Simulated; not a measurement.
Q: Ir (fcc (Cu type), Fm-3m) is relaxed with PBE+D3(BJ) (plane waves, PAW). What lattice parameters of the conventional cell result?

A: a = 3.841 Å.

Measured, for comparison: a (Å) 3.831 [static lattice; 0 K; as given in Daniel Mejia-Rodriguez, S. B. Trickey, Physical review. B. (2018), arXiv:1807.09216] against 3.841. The calculation is for a static lattice.

Symmetry was held in the PBE+D3(BJ) relaxation. The run is not spin-polarised. The pairwise dispersion correction was not fitted to metals. Spin–orbit coupling is left out wherever it is not named.

Potentials: the later of the program's two PAW sets.
